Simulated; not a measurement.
Question: W (bcc (W type), Im-3m) is relaxed with DFT-LDA with PAW potentials. What lattice parameters of the conventional cell result?

Answer: a = 3.136 Å.

Measured, for comparison: a (Å) 3.160 [static lattice; 0 K; as given in Daniel Mejia-Rodriguez, S. B. Trickey, Physical review. B. (2018), arXiv:1807.09216] against 3.136. The calculation is for a static lattice.

The cell was relaxed with LDA under the symmetry of its start. No spin polarisation was allowed. Scalar-relativistic: spin–orbit coupling is off unless named, which matters more the heavier the elements.

Potentials: the later of the program's two PAW sets.
